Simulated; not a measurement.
# CH5FNPS: one molecule under many settings

Aim: run CH5FNPS under a spread of inputs, and see what each costs and gives.

Computed with an electronic-structure code, Gaussian basis. Level: the settings change from run to run.

### 1 The molecule

An earlier PBE0-D4 in a triple-zeta def2 set relaxation fixed the geometry.

10 atoms, charge 0, spin multiplicity 1.

Atoms are counted from 1 here; the program's logs count them from 0.

Bond lengths: F1–C2 1.394 Å, C2–S3 1.813 Å, C2–N4 1.398 Å, C2–H6 1.092 Å, S3–H7 1.342 Å, N4–P5 1.711 Å, N4–H8 1.010 Å, P5–H9 1.419 Å, P5–H10 1.425 Å. Angles: F1–C2–S3 108.8°, F1–C2–N4 112.8°, F1–C2–H6 105.9°, S3–C2–N4 108.2°, S3–C2–H6 111.3°, N4–C2–H6 109.9°, C2–S3–H7 95.3°, C2–N4–P5 119.3°, C2–N4–H8 113.9°, P5–N4–H8 120.7°, N4–P5–H9 98.1°, N4–P5–H10 101.9°, H9–P5–H10 93.3°.

### 2 BLYP/6-31++G**

This run has charge +1, multiplicity 2, the search for lower states set to off.

in.yaml

```yaml
crystal:
  periodic: [false, false, false]
  atoms:
    - {symbol: F, position_ang: [-0.651357, -0.227285, 1.679083]}
    - {symbol: C, position_ang: [-0.722176, 0.230085, 0.363934]}
    - {symbol: S, position_ang: [-1.139761, 1.994407, 0.382077]}
    - {symbol: N, position_ang: [0.481445, 0.072379, -0.330343]}
    - {symbol: P, position_ang: [0.836942, -1.435463, -1.057114]}
    - {symbol: H, position_ang: [-1.506971, -0.358483, -0.114728]}
    - {symbol: H, position_ang: [-2.058449, 1.895251, 1.355650]}
    - {symbol: H, position_ang: [1.223663, 0.675808, -0.005589]}
    - {symbol: H, position_ang: [1.738855, -0.971773, -2.049128]}
    - {symbol: H, position_ang: [1.880909, -1.926124, -0.220744]}
basis:
  gaussian: {orbitals: "6-31++G**"}
total_charge: 1
magnetization: {spin_polarized: true, initial_magnetization: 1}
hamiltonian: {xc: {name: BLYP}}
scf: {lower_state_search: off}
```

The run is started by

```console
> dft run in.yaml --threads 4 --pin off --events-out ev --progress --plain --max-ram 10444MiB
```

The program printed:

```text
Functional definition: BLYP
  name "BLYP"
  cite "Becke, Phys. Rev. A 38, 3098 (1988) doi:10.1103/PhysRevA.38.3098"
  cite "Lee, Yang & Parr, Phys. Rev. B 37, 785 (1988) doi:10.1103/PhysRevB.37.785"
  parameter beta = 0.0042
  parameter a = 0.04918
  parameter b = 0.132
  parameter c = 0.2533
  parameter d = 0.349
  exchange = b88_x(beta = beta)
  correlation = lyp_c(a = a, b = b, c = c, d = d)
these checks for a lower state are left out or cut short: stability, starts, cluster_reference, orbital_swaps, neighbouring_geometries, increment
1347 factors; their error is unknown
mean field evaluation 1: about -25416.5080 eV, gradient 7.1e1 eV
mean field evaluation 2: about -25243.7176 eV, gradient 1.8e2 eV
mean field evaluation 4: about -25429.7988 eV, gradient 3.7e1 eV
mean field evaluation 8: about -25438.0972 eV, gradient 3.1e0 eV
mean field evaluation 16: about -25438.1952 eV, gradient 1.9e-1 eV
mean field evaluation 32: about -25438.1290 eV, gradient 5.4e-6 eV
mean field -25438.12901734 eV, -934.8339988040 hartree, gradient 5.4e-6 eV, S^2 0.751996; 0 other end points of the search recorded, 0 dependent functions left out
reference -25438.12944763 eV, -934.8340146168 hartree; 29, 28 occupied and 104, 105 virtual orbitals, 1347 factors
Total energy: -25438.12944763 eV, -934.8340146168 hartree
Checks for a lower state left out: stability, starts, cluster_reference, orbital_swaps, neighbouring_geometries, increment
```

Run time: 1.8 s. Hardware: 4 threads of Arm Neoverse V1, shared host.

⟨S²⟩ 0.752.

### 3 rPW86-PBE/6-31G

in.yaml, as its differences from that of step 2:

```diff
@@ -14,6 +14,4 @@
 basis:
-  gaussian: {orbitals: "6-31++G**"}
-total_charge: 1
-magnetization: {spin_polarized: true, initial_magnetization: 1}
-hamiltonian: {xc: {name: BLYP}}
-scf: {lower_state_search: off}
+  gaussian: {orbitals: 6-31G}
+hamiltonian: {xc: {name: rPW86-PBE}}
+output: {forces: true}
```

Same command.

The program printed (excerpt; [...] marks lines left out):

```text
Functional definition: rPW86-PBE
  name "rPW86-PBE"
  cite "Murray, Lee & Langreth, J. Chem. Theory Comput. 5, 2754 (2009) doi:10.1021/ct900365q"
  cite "Perdew, Burke & Ernzerhof, Phys. Rev. Lett. 77, 3865 (1996) doi:10.1103/PhysRevLett.77.3865"
  parent pbe
[...]
774 factors; integrals over basis functions are off by at most 2.6e-4 eV
[...]
mean field -25472.86880611 eV, -936.1106624938 hartree, gradient 8.6e-5 eV, S^2 0.000000; 0 other end points of the search recorded, 0 dependent functions left out
[...]
reference -25472.86889726 eV, -936.1106658435 hartree; 29, 29 occupied and 34, 34 virtual orbitals, 774 factors
Total energy: -25472.86889726 eV, -936.1106658435 hartree
Atom 0 at    -0.651357    -0.227285     1.679083 Å, force     0.088118    -0.855000     2.545060 eV/Å
Atom 1 at    -0.722176     0.230085     0.363934 Å, force    -0.341776    -0.711495    -1.893574 eV/Å
Atom 2 at    -1.139761     1.994407     0.382077 Å, force     0.212962     1.916779    -0.741738 eV/Å
Atom 3 at     0.481445     0.072379    -0.330343 Å, force    -0.028589     1.745539     0.764923 eV/Å
Atom 4 at     0.836942    -1.435463    -1.057114 Å, force    -0.432838    -2.315220    -1.228484 eV/Å
Atom 5 at    -1.506971    -0.358483    -0.114728 Å, force    -0.155885    -0.083671    -0.198226 eV/Å
Atom 6 at    -2.058449     1.895251     1.355650 Å, force    -0.764069     0.014209     0.822466 eV/Å
Atom 7 at     1.223663     0.675808    -0.005589 Å, force     0.337687     0.384139     0.009693 eV/Å
Atom 8 at     1.738855    -0.971773    -2.049128 Å, force     0.470536     0.244490    -0.635722 eV/Å
Atom 9 at     1.880909    -1.926124    -0.220744 Å, force     0.613854    -0.339769     0.555601 eV/Å
Dipole moment:     0.226648    -0.058080    -0.043569 e Å
```

It took 1.9 s on 4 threads of Arm Neoverse V1, shared host.

Largest force 2.686 eV/Å, dipole 1.14 D.

### 4 r2SCAN50/def2-mTZVP

Options: D4 dispersion, relativity set to scalar, the search for lower states set to full.

in.yaml, as its differences from that of step 3:

```diff
@@ -14,4 +14,5 @@
 basis:
-  gaussian: {orbitals: 6-31G}
-hamiltonian: {xc: {name: rPW86-PBE}}
+  gaussian: {orbitals: def2-mTZVP}
+hamiltonian: {xc: {name: r2SCAN50}, dispersion: d4, pseudopotentials: {relativity: scalar}}
+scf: {lower_state_search: full}
 output: {forces: true}
```

Same command.

The program printed (excerpt; [...] marks lines left out):

```text
Functional definition: r2SCAN50
  name "r2SCAN50"
  cite "Bursch, Neugebauer, Ehlert & Grimme, J. Chem. Phys. 156, 134105 (2022) doi:10.1063/5.0086040"
  cite "Furness, Kaplan, Ning, Perdew & Sun, J. Phys. Chem. Lett. 11, 8208 (2020) doi:10.1021/acs.jpclett.0c02405"
  cite "Furness, Kaplan, Ning, Perdew & Sun, J. Phys. Chem. Lett. 11, 9248 (2020) doi:10.1021/acs.jpclett.0c03077"
  parent r2scan
[...]
1027 factors; integrals over basis functions are off by at most 9.2e-4 eV
[...]
mean field -25494.85822957 eV, -936.9187589010 hartree, gradient 2.3e-5 eV, S^2 0.000000; 0 other end points of the search recorded, 0 dependent functions left out
[...]
reference -25494.85823627 eV, -936.9187591475 hartree; 29, 29 occupied and 87, 87 virtual orbitals, 1027 factors
Total energy: -25494.93353236 eV, -936.9215262277 hartree
Relativity: scalar
Atom 0 at    -0.651357    -0.227285     1.679083 Å, force    -0.018418     0.207405    -0.574700 eV/Å
Atom 1 at    -0.722176     0.230085     0.363934 Å, force     0.043931    -0.284091     0.101382 eV/Å
Atom 2 at    -1.139761     1.994407     0.382077 Å, force    -0.044555    -0.169467     0.110372 eV/Å
Atom 3 at     0.481445     0.072379    -0.330343 Å, force    -0.116449     0.178788     0.240418 eV/Å
Atom 4 at     0.836942    -1.435463    -1.057114 Å, force     0.398342     0.077887     0.032109 eV/Å
Atom 5 at    -1.506971    -0.358483    -0.114728 Å, force     0.296997     0.210067     0.205405 eV/Å
Atom 6 at    -2.058449     1.895251     1.355650 Å, force     0.085534     0.005090    -0.073232 eV/Å
Atom 7 at     1.223663     0.675808    -0.005589 Å, force    -0.242136    -0.236727    -0.083706 eV/Å
Atom 8 at     1.738855    -0.971773    -2.049128 Å, force    -0.194678    -0.067326     0.154985 eV/Å
Atom 9 at     1.880909    -1.926124    -0.220744 Å, force    -0.208568     0.078375    -0.113034 eV/Å
Dipole moment:     0.167500    -0.019318    -0.116109 e Å
```

It took 3.4 s on 4 threads of Arm Neoverse V1, shared host.

Largest force 0.611 eV/Å, dipole 0.98 D.

### 5 r2SCANh/aug-cc-pVDZ

Set apart from the defaults: charge -1, multiplicity 2, restricted open-shell orbitals, atoms shaken by 0.15 Å, a grid of angular degree 47, a point charge of 1.00 e beside it, D4 dispersion.

in.yaml

```yaml
crystal:
  periodic: [false, false, false]
  atoms:
    - {symbol: F, position_ang: [-0.468391, -0.540511, 1.721047]}
    - {symbol: C, position_ang: [-0.582067, 0.436794, 0.507403]}
    - {symbol: S, position_ang: [-0.990460, 1.965770, 0.457438]}
    - {symbol: N, position_ang: [0.414890, -0.098476, -0.098504]}
    - {symbol: P, position_ang: [0.714998, -1.347359, -0.823962]}
    - {symbol: H, position_ang: [-1.599929, -0.384067, -0.319562]}
    - {symbol: H, position_ang: [-1.987106, 1.697404, 1.573892]}
    - {symbol: H, position_ang: [1.326072, 0.639377, 0.284634]}
    - {symbol: H, position_ang: [1.732516, -1.028319, -2.118694]}
    - {symbol: H, position_ang: [1.914502, -1.886271, -0.218188]}
basis:
  gaussian: {orbitals: aug-cc-pVDZ, final_grid: {core_spheres: 20, valence_spheres: 16, degree: 47}, point_charges: [{charge: 1.00, position_ang: [6.041, -0.182, 0.209]}]}
total_charge: -1
magnetization: {spin_polarized: false, initial_magnetization: 1}
hamiltonian: {xc: {name: r2SCANh}, dispersion: d4}
output: {forces: true}
```

Launched as before.

The program printed (excerpt; [...] marks lines left out):

```text
Functional definition: r2SCANh
  name "r2SCANh"
  cite "Bursch, Neugebauer, Ehlert & Grimme, J. Chem. Phys. 156, 134105 (2022) doi:10.1063/5.0086040"
  cite "Furness, Kaplan, Ning, Perdew & Sun, J. Phys. Chem. Lett. 11, 8208 (2020) doi:10.1021/acs.jpclett.0c02405"
  cite "Furness, Kaplan, Ning, Perdew & Sun, J. Phys. Chem. Lett. 11, 9248 (2020) doi:10.1021/acs.jpclett.0c03077"
  parent r2scan
[...]
1655 factors; integrals over basis functions are off by at most 9.8e-4 eV
[...]
mean field -25442.61950475 eV, -934.9990211727 hartree, gradient 3.6e-5 eV, S^2 0.750000; 3 other end points of the search recorded, 0 dependent functions left out
[...]
reference -25442.61955746 eV, -934.9990231098 hartree; 30, 29 occupied and 138, 139 virtual orbitals, 1655 factors
Total energy: -25442.69919252 eV, -935.0019496441 hartree
Atom 0 at    -0.468391    -0.540511     1.721047 Å, force    -1.706296     2.132624     1.436938 eV/Å
Atom 1 at    -0.582067     0.436794     0.507403 Å, force    -4.763499   -11.187225    -1.083536 eV/Å
Atom 2 at    -0.990460     1.965770     0.457438 Å, force    -2.663803     5.554681     3.338511 eV/Å
Atom 3 at     0.414890    -0.098476    -0.098504 Å, force     6.451066    12.676818     2.667667 eV/Å
Atom 4 at     0.714998    -1.347359    -0.823962 Å, force     3.352094    -9.830306    -7.208341 eV/Å
Atom 5 at    -1.599929    -0.384067    -0.319562 Å, force     1.576619     1.749388     2.396207 eV/Å
Atom 6 at    -1.987106     1.697404     1.573892 Å, force     1.524369     0.830367    -2.119134 eV/Å
Atom 7 at     1.326072     0.639377     0.284634 Å, force    -1.201388    -2.412437    -1.378433 eV/Å
Atom 8 at     1.732516    -1.028319    -2.118694 Å, force    -1.624875     0.067377     1.662566 eV/Å
Atom 9 at     1.914502    -1.886271    -0.218188 Å, force     0.049800     0.439849     0.233335 eV/Å
Dipole moment:    -3.248629     0.751615    -0.160458 e Å
```

Run time: 24 s. Hardware: 4 threads of Arm Neoverse V1, shared host; peak memory 0.79 GiB.

Largest force 14.472 eV/Å.

(Continued in part 2 of 2.)
